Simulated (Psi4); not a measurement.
# CH4S (SMILES CS): a chain of runs, part 2 of 2

Psi4 1.11. Earlier steps stand in the parts before.

### Step 5. The excited states at TD-wB97X-D/3-21G (density fitting, save jk yes) (run 4)

File job.in:

```
memory 1600 MB

molecule m {
  0 1
  C     -0.31761383    -0.55629002    -0.81155233
  S      1.08759597     0.08611482     2.41340325
  H     -2.27753194     0.07096300    -0.86215920
  H     -0.22861529    -2.59823736    -1.05995683
  H      0.80286337     0.37589109    -2.26512022
  H      0.80297865     2.65595338     2.34702473
  units au
  symmetry c1
}

set {
  basis   3-21G
  save_jk true
}

from psi4.driver.procrouting.response.scf_response import tdscf_excitations
result, w = energy('wb97x-d', return_wfn=True)
states = tdscf_excitations(w, states=6, tda=False)
print_variables()
```

The run is started by

```bash
$ psi4 -n 1 job.in job.out
```

job.out:

```text
Psi4 1.11 release

   => Loading Basis Set <=

    Name: 3-21G
    Role: ORBITAL
    Keyword: BASIS

   => WB97X-D: Empirical Dispersion <=

    Chai and Head-Gordon Dispersion Correction

        s6 =       1.000000

         ---------------------------------------------------------
                                   SCF
                              RKS Reference
                        1 Threads,   1525 MiB Core
         ---------------------------------------------------------

  ==> Geometry <==

    Molecular point group: c1
    Full point group: C1

    Geometry (in Bohr), charge = 0, multiplicity = 1:

       Center              X                  Y                   Z               Mass
    ------------   -----------------  -----------------  -----------------  -----------------
         C           -0.943694433478    -0.485176416815    -2.177461838163    12.000000000000
         S            0.461515366522     0.157228423185     1.047493741837    31.972071174400
         H           -2.903612543478     0.142076603185    -2.228068708163     1.007825032230
         H           -0.854695893478    -2.527123756815    -2.425866338163     1.007825032230
         H            0.176782766522     0.447004693185    -3.631029728163     1.007825032230
         H            0.176898046522     2.727066983185     0.981115221837     1.007825032230

  Running in c1 symmetry.

  Rotational constants: A =      3.35875  B =      0.40233  C =      0.38612 [cm^-1]
  Rotational constants: A = 100692.88678  B =  12061.59933  C =  11575.55051 [MHz]
  Nuclear repulsion =   54.807461532467563

  Charge       = 0
  Multiplicity = 1
  Electrons    = 26
  Nalpha       = 13
  Nbeta        = 13

  ==> Algorithm <==

  SCF Algorithm Type is DF.
  DIIS enabled.
  MOM disabled.
  Fractional occupation disabled.
  Guess Type is SAD.
  Energy threshold   = 1.00e-06
  Density threshold  = 1.00e-06
  Integral threshold = 1.00e-12

  ==> Primary Basis <==

  Basis Set: 3-21G
    Blend: 3-21G
    Number of shells: 20
    Number of basis functions: 30
    Number of Cartesian functions: 30
    Spherical Harmonics?: false
    Max angular momentum: 1

  ==> DFT Potential <==

   => LibXC <=

    Version 7.1.2

   => Composite Functional: WB97X-D <=

    wB97X-D Hyb-GGA Exchange-Correlation Functional

    Deriv               =              1
    GGA                 =           TRUE
    Meta                =          FALSE

    Exchange Hybrid     =           TRUE
    MP2 Hybrid          =          FALSE

   => Exchange-Correlation Functionals <=

    1.0000   wB97X-D range-separated functional

   => Exact (HF) Exchange <=

    0.7780            HF,LR [omega = 0.2000]
    0.2220               HF

   => LibXC Density Thresholds  <==

    XC_HYB_GGA_XC_WB97X_D:  1.00E-14

   => Molecular Quadrature <=

    Radial Scheme          =       TREUTLER
    Pruning Scheme         =           NONE
    Nuclear Scheme         =       TREUTLER

    Blocking Scheme        =         OCTREE
    BS radius alpha        =              1
    Pruning alpha          =              1
    Radial Points          =             75
    Spherical Points       =            302
    Total Points           =         129249
    Total Blocks           =           1035
    Max Points             =            256
    Max Functions          =             30
    Weights Tolerance      =       1.00E-15

   => Loading Basis Set <=

    Name: (3-21G AUX)
    Role: JKFIT
    Keyword: DF_BASIS_SCF

  ==> Integral Setup <==

  DFHelper Memory: AOs need 0.008 GiB; user supplied 1.022 GiB.
  SCF_SUBTYPE=INCORE selected. In-core MEM_DF algorithm will be used.
  Using in-core AOs.

  ==> MemDFJK: Density-Fitted J/K Matrices <==

    J tasked:                   Yes
    K tasked:                   Yes
    wK tasked:                  Yes
    Omega:                2.000E-01
    Memory [MiB]:              1046
    Algorithm:                 Core
    Schwarz Cutoff:           1E-12
    Mask sparsity (%):       0.2222
    Fitting Condition:        1E-10

   => Auxiliary Basis Set <=

  Basis Set: (3-21G AUX)
    Blend: DEF2-UNIVERSAL-JKFIT
    Number of shells: 87
    Number of basis functions: 324
    Number of Cartesian functions: 324
    Spherical Harmonics?: false
    Max angular momentum: 4

  Cached 100.0% of DFT collocation blocks in 0.095 [GiB].

  Minimum eigenvalue in the overlap matrix is 3.1432073279E-02.
  Reciprocal condition number of the overlap matrix is 7.8488815243E-03.
    Using symmetric orthogonalization.

  ==> Pre-Iterations <==

  SCF Guess: Superposition of Atomic Densities via on-the-fly atomic UHF (no occupation information).

   -------------------------
    Irrep   Nso     Nmo
   -------------------------
     A         30      30
   -------------------------
    Total      30      30
   -------------------------

  ==> Iterations <==

                           Total Energy        Delta E     RMS |[F,P]|

   @DF-RKS iter SAD:  -435.97921533327235   -4.35979e+02   0.00000e+00
   @DF-RKS iter   1:  -436.42976946485396   -4.50554e-01   9.91175e-03 DIIS/ADIIS
   @DF-RKS iter   2:  -436.46599096868937   -3.62215e-02   6.03610e-03 DIIS/ADIIS
   @DF-RKS iter   3:  -436.48287356539117   -1.68826e-02   6.80411e-04 DIIS/ADIIS
   @DF-RKS iter   4:  -436.48309063167051   -2.17066e-04   2.96482e-04 DIIS/ADIIS
   @DF-RKS iter   5:  -436.48313570960534   -4.50779e-05   2.41152e-05 DIIS
   @DF-RKS iter   6:  -436.48313621487608   -5.05271e-07   2.56525e-06 DIIS
   @DF-RKS iter   7:  -436.48313621978002   -4.90394e-09   3.18283e-07 DIIS
  Energy and wave function converged.

  ==> Post-Iterations <==

   Electrons on quadrature grid:
      Ntotal   =   26.0000157170 ; deviation = 1.572e-05

    Orbital Energies [Eh]
    ---------------------

    Doubly Occupied:

       1A    -88.400247     2A    -10.271505     3A     -8.001446
       4A     -5.957480     5A     -5.953211     6A     -5.944476
       7A     -0.880252     8A     -0.750255     9A     -0.536159
      10A     -0.522351    11A     -0.475355    12A     -0.407755
      13A     -0.320645

    Virtual:

      14A      0.109103    15A      0.137651    16A      0.229492
      17A      0.251502    18A      0.256016    19A      0.583623
      20A      0.598329    21A      0.611169    22A      0.644118
      23A      0.794380    24A      0.821913    25A      0.853481
      26A      1.027560    27A      1.133097    28A      1.135877
      29A      1.155930    30A      1.789836

    Final Occupation by Irrep:
              A
    DOCC [    13 ]
    NA   [    13 ]
    NB   [    13 ]

  @DF-RKS Final Energy:  -436.48313621978002

   => Energetics <=

    Nuclear Repulsion Energy =             54.8074615324675634
    One-Electron Energy =                -709.8001553636631797
    Two-Electron Energy =                 241.7936961830248777
    DFT Exchange-Correlation Energy =     -23.2832768248783317
    Empirical Dispersion Energy =          -0.0008617467309627
    VV10 Nonlocal Energy =                  0.0000000000000000
    Total Energy =                       -436.4831362197800786

Computation Completed

Properties will be evaluated at   0.000000,   0.000000,   0.000000 [a0]

Properties computed using the SCF density matrix

 Multipole Moments:

 ------------------------------------------------------------------------------------
     Multipole            Electronic (a.u.)      Nuclear  (a.u.)        Total (a.u.)
 ------------------------------------------------------------------------------------

 L = 1.  Multiply by 2.5417464519 to convert [e a0] to [Debye]
 Dipole X            :          1.3472612           -1.6825484           -0.3352871
 Dipole Y            :         -0.0627378            0.3936208            0.3308829
 Dipole Z            :          2.9444660           -3.6087207           -0.6642547
 Magnitude           :                                                    0.8143312

 ------------------------------------------------------------------------------------

	total time  =          4 seconds =       0.07 minutes

******************************************************************************************
**********                               WARNING                                **********
**********       The names of excited state variables changed between 1.5       **********
**********     and 1.6. For a quick solution, remove the symmetry specifier     **********
**********   from the variable name. For full details, see 'Notes on Psivars'   **********
**********                        in the documentation.                         **********
******************************************************************************************

         ---------------------------------------------------------
                         TDSCF excitation energies
         ---------------------------------------------------------

  ==> Options <==

     Residual threshold  : 1.0000e-04
     Initial guess       : denominators
     Reference           : RHF
     Solver type         : RPA (Hamiltonian)

  ==> Requested Excitations <==

      6 singlet states with A symmetry

  ==> Seeking the lowest 6 singlet states with A symmetry

                        Generalized Hamiltonian Solver

  ==> Options <==

    Max number of iterations        = 60
    Eigenvector tolerance           = 1.0000e-04
    Max number of expansion vectors = 1200

  => Iterations <=
                              Max[D[value]]     Max[|R|]   # vectors
  HamiltonianSolver iter   1:   3.98997e-01  1.06281e-01     24
  HamiltonianSolver iter   2:   3.88488e-03  1.85809e-02     36
  HamiltonianSolver iter   3:   6.21328e-05  3.92218e-03     48
  HamiltonianSolver iter   4:   1.09273e-06  7.15156e-04     60
  HamiltonianSolver iter   5:   2.85868e-08  8.78370e-05     66      Converged

******************************************************************************************
**********                               WARNING                                **********
**********  Length-gauge rotatory strengths are **NOT** gauge-origin invariant  **********
******************************************************************************************

                                    Excitation Energy         Total Energy        Oscillator Strength             Rotatory Strength
     #   Sym: GS->ES (Trans)        au              eV              au          au (length)    au (velocity)    au (length)    au (velocity)
    ---- -------------------- --------------- --------------- --------------- --------------- --------------- --------------- ---------------
     1        A->A (1 A)       0.22533         6.13160        -436.25780       0.0000          0.0006         -0.0000         -0.0000
     2        A->A (1 A)       0.26681         7.26036        -436.21632       0.0056          0.0005          0.0000         -0.0000
     3        A->A (1 A)       0.34963         9.51396        -436.13350       0.1928          0.1981          0.0000          0.0000
     4        A->A (1 A)       0.36139         9.83385        -436.12175       0.0853          0.1098          0.0000          0.0000
     5        A->A (1 A)       0.37889         10.31009       -436.10425       0.0011          0.0047         -0.0000         -0.0000
     6        A->A (1 A)       0.39833         10.83898       -436.08481       0.0079          0.0132          0.0000          0.0000

Contributing excitations and de-excitations
Only contributions with abs(coeff) > 1.00e-01 will be printed:

Excited State    1 (1 A):   0.22533 au   202.21 nm f = 0.0000
  Sums of squares: Xssq =  1.000979e+00; Yssq =  9.789224e-04; Xssq - Yssq =  1.000000e+00
     13a  ->  14a     0.994500 (98.903%)

Excited State    2 (1 A):   0.26681 au   170.77 nm f = 0.0056
  Sums of squares: Xssq =  1.002488e+00; Yssq =  2.488092e-03; Xssq - Yssq =  1.000000e+00
     13a  ->  15a    -0.995708 (99.143%)

Excited State    3 (1 A):   0.34963 au   130.32 nm f = 0.1928
  Sums of squares: Xssq =  1.004420e+00; Yssq =  4.419877e-03; Xssq - Yssq =  1.000000e+00
     11a  ->  14a     0.207725 ( 4.315%)
     11a  ->  15a     0.276948 ( 7.670%)
     12a  ->  14a    -0.928017 (86.122%)

Excited State    4 (1 A):   0.36139 au   126.08 nm f = 0.0853
  Sums of squares: Xssq =  1.001288e+00; Yssq =  1.287622e-03; Xssq - Yssq =  1.000000e+00
     11a  ->  14a    -0.335604 (11.263%)
     12a  ->  15a     0.929802 (86.453%)

Excited State    5 (1 A):   0.37889 au   120.26 nm f = 0.0011
  Sums of squares: Xssq =  1.000104e+00; Yssq =  1.044289e-04; Xssq - Yssq =  1.000000e+00
     13a  ->  16a    -0.995590 (99.120%)

Excited State    6 (1 A):   0.39833 au   114.39 nm f = 0.0079
  Sums of squares: Xssq =  1.000136e+00; Yssq =  1.356021e-04; Xssq - Yssq =  1.000000e+00
     13a  ->  17a     0.998076 (99.616%)

******************************************************************************************
**********                               WARNING                                **********
**********       The names of excited state variables changed between 1.5       **********
**********     and 1.6. For a quick solution, remove the symmetry specifier     **********
**********   from the variable name. For full details, see 'Notes on Psivars'   **********
**********                        in the documentation.                         **********
******************************************************************************************

  Variable Map:
  ----------------------------------------------------------------------------
  "CURRENT ENERGY"                       =>    -436.483136219780
  "CURRENT REFERENCE ENERGY"             =>    -436.483136219780
  "DD SOLVATION ENERGY"                  =>       0.000000000000
  "DFT FUNCTIONAL TOTAL ENERGY"          =>    -436.482274473049
  "DFT TOTAL ENERGY"                     =>    -436.483136219780
  "DFT VV10 ENERGY"                      =>       0.000000000000
  "DFT XC ENERGY"                        =>     -23.283276824878
  "DISPERSION CORRECTION ENERGY"         =>      -0.000861746731
  "GRID ELECTRONS ALPHA"                 =>      13.000007858491
  "GRID ELECTRONS BETA"                  =>      13.000007858491
  "GRID ELECTRONS TOTAL"                 =>      26.000015716981
  "NUCLEAR REPULSION ENERGY"             =>      54.807461532468
  "ONE-ELECTRON ENERGY"                  =>    -709.800155363663
  "PCM POLARIZATION ENERGY"              =>       0.000000000000
  "PE ENERGY"                            =>       0.000000000000
  "SCF ITERATION ENERGY"                 =>    -436.483136219780
  "SCF ITERATIONS"                       =>       7.000000000000
  "SCF TOTAL ENERGY"                     =>    -436.483136219780
  "TWO-ELECTRON ENERGY"                  =>     241.793696183025
  "WB97X-D DISPERSION CORRECTION ENERGY" =>      -0.000861746731
  "XC GRID RADIAL POINTS"                =>      75.000000000000
  "XC GRID SPHERICAL POINTS"             =>     302.000000000000
  "XC GRID TOTAL POINTS"                 =>  129249.000000000000

  Array Variable Map:
  ----------------------------------------------------------------------------
  "CURRENT DIPOLE"                       =>      -0.335287139258 ... -0.664254675024 1 by 3
  "SCF DIPOLE"                           =>      -0.335287139258 ... -0.664254675024 1 by 3
  "SCF TOTAL ENERGIES"                   =>    -435.979215333272 ... -436.483136219780 1 by 8

    Psi4 run time: 0:00:13.55
```

It took 16 s on 1 thread of Intel Xeon Platinum 8259CL at 2.50GHz (Skylake/Cascade Lake), shared host; peak memory 0.31 GiB.

The roots found:

```
excited state  energy (eV)  strength  label
            1        6.132    0.0000    A 1
            2        7.260    0.0056    A 1
            3        9.514    0.1928    A 1
            4        9.834    0.0853    A 1
            5       10.310    0.0011    A 1
            6       10.839    0.0079    A 1
```

### Step 6. Summary of results

This closing draws on all 2 parts.

```
                                                                       quantity             value
                                  run 1, wB97X-D/3-21G: total energy at the end     -436.48314 Eh
                                            run 1, wB97X-D/3-21G: dipole moment            2.07 D
                                              run 1, wB97X-D/3-21G: HOMO energy          -8.73 eV
                                              run 1, wB97X-D/3-21G: LUMO energy           2.97 eV
                                            run 1, wB97X-D/3-21G: HOMO–LUMO gap          11.69 eV
                                        run 1, wB97X-D/3-21G: dispersion energy      -2.26 kJ/mol
                               run 2, wB97X-D/3-21G: lowest harmonic wavenumber          205 cm⁻¹
                              run 2, wB97X-D/3-21G: highest harmonic wavenumber         3220 cm⁻¹
                                        run 2, wB97X-D/3-21G: zero-point energy      121.8 kJ/mol
run 2, wB97X-D/3-21G: ideal-gas entropy at 298.15 K (symmetry number 1 as used)  61.0 cal/(mol K)
                                           run 3, CCSD(T)/cc-pVDZ: total energy     -438.05385 Eh
                    run 3, CCSD(T)/cc-pVDZ: HOMO energy (Hartree–Fock orbitals)          -9.66 eV
                    run 3, CCSD(T)/cc-pVDZ: LUMO energy (Hartree–Fock orbitals)           4.18 eV
                  run 3, CCSD(T)/cc-pVDZ: HOMO–LUMO gap (Hartree–Fock orbitals)          13.84 eV
            run 3, CCSD(T)/cc-pVDZ: correlation energy (6 core orbitals frozen)        -330.3 mEh
                                         run 3, CCSD(T)/cc-pVDZ: (T) correction         -8.44 mEh
                                          run 3, CCSD(T)/cc-pVDZ: T1 diagnostic             0.008
                     run 4, TD-wB97X-D/3-21G: ground-state or mean-field energy     -436.48314 Eh
             run 4, TD-wB97X-D/3-21G: dipole moment (wB97X-D Kohn–Sham density)            2.07 D
              run 4, TD-wB97X-D/3-21G: HOMO energy (wB97X-D Kohn–Sham orbitals)          -8.73 eV
              run 4, TD-wB97X-D/3-21G: LUMO energy (wB97X-D Kohn–Sham orbitals)           2.97 eV
            run 4, TD-wB97X-D/3-21G: HOMO–LUMO gap (wB97X-D Kohn–Sham orbitals)          11.69 eV
                                     run 4, TD-wB97X-D/3-21G: dispersion energy      -2.26 kJ/mol
                              run 4, TD-wB97X-D/3-21G: lowest excitation energy           6.13 eV
```

What this shows: The optimisation (run 1, wB97X-D/3-21G) took 5 steps and changed the energy by -0.074 eV. All 12 modes (run 2, wB97X-D/3-21G) are real, so the shape is a minimum at this level. At wB97X-D/3-21G: Experiment gives 1.52 D for the dipole moment (NIST CCCBDB), so the computed value is 0.55 D (36 %) too high. The triples (run 3, CCSD(T)/cc-pVDZ) make up 2.6 % of the correlation energy. The brightest of the 6 transitions from the ground state lies at 9.51 eV (130 nm, f = 0.193); the lowest, at 6.13 eV, has f = 0.000. The basis has no diffuse functions, so Rydberg states are missing or pushed up, and the true lowest state may lie lower.
